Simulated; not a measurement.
## Zr, first-principles data

Zr:
```xyz
2
Lattice="3.1433 0.0000 0.0000 -1.5716 2.7221 0.0000 0.0000 0.0000 5.0923" Properties=species:S:1:pos:R:3 pbc="T T T"
Zr     0.0000     1.8148     3.8192
Zr     1.5716     0.9074     1.2731
```

Space group P6_3/mmc (No. 194), hcp (Mg type); conventional cell a = b = 3.143 Å, c = 5.092 Å, α = β = 90.00°, γ = 120.00°.

Method: plane-wave PAW LDA. The cell and atoms are relaxed at this level. Other levels are named where they apply.

**Cell and energy**

* **Volume per atom**: 21.79 Å³
* **Density**: 6.95 g/cm³

**Electronic structure**

Electronic character: metallic (no gap)
Density of states at the Fermi level: 0.95 states/eV per atom (mean over ±0.08 eV)

**Mechanics**

Bulk modulus (Birch–Murnaghan fit): 101 GPa
Pressure derivative B′: 2.9
Elastic constants (relaxed ions, GPa): C11 = 128, C12 = 89.7, C13 = 81.0, C33 = 175, C44 = 18.0
Mechanical stability: stable (all eigenvalues of C positive)
Hill bulk and shear moduli: 103 and 21.9 GPa
Young's modulus: 61.5 GPa
Poisson's ratio: 0.40
Debye temperature from the elastic constants: 214 K

Measured values beside these (the calculation is for a static lattice, so differences also hold thermal and zero-point effects unless the basis says static lattice):

| quantity | measured | LDA | basis and source |
|---|---|---|---|
| V (Å³/atom) | 23.18 | 21.79 | static lattice; 0 K; as given in K. Lejaeghere, V. Van Speybroeck, G. Van Oost et al., Critical reviews in solid state and materials sciences (2013), arXiv:1204.2733 |
| B₀ (GPa) | 95.9 | 101 | static lattice; 0 K; zero-point energy and finite temperature contributions removed; sources disagree; as given in Vázquez-Parga, Fernández-Martínez, Viñes, J. Chem. Theory Comput. (2023), doi:10.1021/acs.jctc.3c00612 |
| C11 (GPa) | 155 | 128 | 0 K or low temperature; 4 K; as given in Emmanuel Clouet, Physical Review B (2012), arXiv:1210.1082 |
| C12 (GPa) | 67.2 | 89.7 | 0 K or low temperature; 4 K; as given in Emmanuel Clouet, Physical Review B (2012), arXiv:1210.1082 |
| C13 (GPa) | 64.6 | 81.0 | 0 K or low temperature; 4 K; as given in Emmanuel Clouet, Physical Review B (2012), arXiv:1210.1082 |
| C33 (GPa) | 172 | 175 | 0 K or low temperature; 4 K; as given in Emmanuel Clouet, Physical Review B (2012), arXiv:1210.1082 |
| C44 (GPa) | 36.3 | 18.0 | 0 K or low temperature; 4 K; as given in Emmanuel Clouet, Physical Review B (2012), arXiv:1210.1082 |

The LDA relaxation kept the symmetry of its start. The run is not spin-polarised. As this level gives no gap, shear constants depend on the k-mesh and smearing (Fermi–Dirac, 0.1 eV here). Axis ratios of metals converge slowly with the k-mesh, so a and c are less sure than the volume. Scalar-relativistic: spin–orbit coupling is off unless named, which matters more the heavier the elements.

Potentials: the earlier of the program's two PAW sets. The files were generated under PBE; for other functionals the program regenerates the frozen cores, and for LDA and PBEsol the local potential too.
